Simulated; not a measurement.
With plane-wave PAW PBEsol, Al in the fcc (Cu type) structure (Fm-3m) relaxes to a = 4.014 Å. Al has 12 nearest neighbours from 2.84 Å (cuboctahedral).

Electronic character: metallic (no gap).

An equation-of-state fit gives a bulk modulus of 82.5 GPa. The relaxed-ion elastic constants in GPa are C11 = 119, C12 = 64.1, C44 = 36.7. The elastic constants imply a Debye temperature near 454 K.

Measured, for comparison: a (Å) 4.018 [static lattice; 0 K; as given in Daniel Mejia-Rodriguez, S. B. Trickey, Physical review. B. (2018), arXiv:1807.09216] against 4.014; B₀ (GPa) 80.8 [static lattice; 0 K; as given in H. Levämäki, M. P. J. Punkkinen, K. Kokko et al., Physical Review B (2014), arXiv:1402.3671] against 82.5; C11 (GPa) 114 [0 K or low temperature; 0 K; as given in Changle Li, Song Lu, Levente Vitos, Scripta Materialia (2021), arXiv:2102.01972] against 119. The calculation is for a static lattice.

The cell was relaxed with PBEsol under the symmetry of its start. As this level gives no gap, shear constants depend on the k-mesh and smearing (Fermi–Dirac, 0.1 eV here).

Potentials: the earlier of the program's two PAW sets. The files were generated under PBE; for other functionals the program regenerates the frozen cores, and for LDA and PBEsol the local potential too.
